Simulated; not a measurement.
With DFT-PBE with PAW potentials, CrO₂ in the rutile structure (P4_2/mnm) relaxes to a = 4.444 Å, c = 2.922 Å. Cr has 6 nearest neighbours from 1.91 Å (octahedral); O has 3 nearest neighbours from 1.91 Å (trigonal planar). Against the elements it lies at -1.89 eV/atom, with no fitted shifts.

Electronic character: metallic (no gap). The magnetic state found is ferromagnetic. The net moment is 0.67 μB per atom.

The bulk modulus is 228 GPa. Bader charges are Cr +1.98, O -0.99 e.

Measured, for comparison: gap (eV) 0.00 [metal; temperature not stated; as given in Steven P. Lewis, Philip B. Allen, Taizo Sasaki, Physical review. B, Condensed matter (1997), arXiv:mtrl-th/9608006] against 0.00; a (Å) 4.419 [room temperature; as given in Zenji Hiroi, Progress in Solid State Chemistry (2015), arXiv:1503.02262] against 4.444; c (Å) 2.915 [room temperature; as given in Zenji Hiroi, Progress in Solid State Chemistry (2015), arXiv:1503.02262] against 2.922. The calculation is for a static lattice.

Symmetry was held in the PBE relaxation. Spin order of the final state: ferromagnetic, chosen from 5 collinear starts compared on coarse meshes (ties went to the first, and starts can fall back to one state), not a proven ground state. Textbook magnetic order: ferromagnetic. No Hubbard U is applied. The compound may be a true metal, but semilocal functionals without U, or a wrong spin order, can also close a gap. The references are the lowest solids computed at this level, not always the standard phases (solids in place of the gases).

Potentials: the later of the program's two PAW sets.
